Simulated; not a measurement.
In the unnamed program at the r²SCAN+D4 level (PAW), TlCl in the CsCl type structure (Pm-3m) relaxes to a = 3.931 Å. Its formation energy from the elements is -1.15 eV/atom, with no fitted shifts.

It is gapped at this level: 2.67 eV (direct). The valence maximum lies at X and the conduction minimum at X (3 equivalent valleys). HSE06 on the same cell gives 3.05 eV. Gap from r²SCAN+D4 with spin–orbit coupling: 2.22 eV. The electron mass is 0.20, 0.33, 0.33 mₑ (principal values). The hole mass is 0.36, 0.66, 0.66 mₑ (principal values).

Perturbation theory gives ε∞ = 4.60. Born charges are Tl +1.95, Cl -1.95 e. The phonon dispersion is unstable, down to 19i cm⁻¹. Bader charges are Tl +0.75, Cl -0.75 e.

Measured, for comparison: ε∞ 4.76 [room temperature; 300 K; as given in arXiv:1907.03971] against 4.60; ΔH_f (eV/atom) -1.06 [room temperature; 298 K; as given in Amanda Wang, Ryan Kingsbury, Matthew McDermott et al., Scientific Reports (2021), doi:10.1038/s41598-021-94550-5] against -1.15. The calculation is for a static lattice.

The r²SCAN+D4 relaxation kept the symmetry of its start; phonons on a q-mesh show weakly imaginary modes. The references are the lowest solids computed at this level, not always the standard phases (solids in place of the gases). Spin–orbit coupling is left out wherever it is not named.

Potentials: the later of the program's two PAW sets.
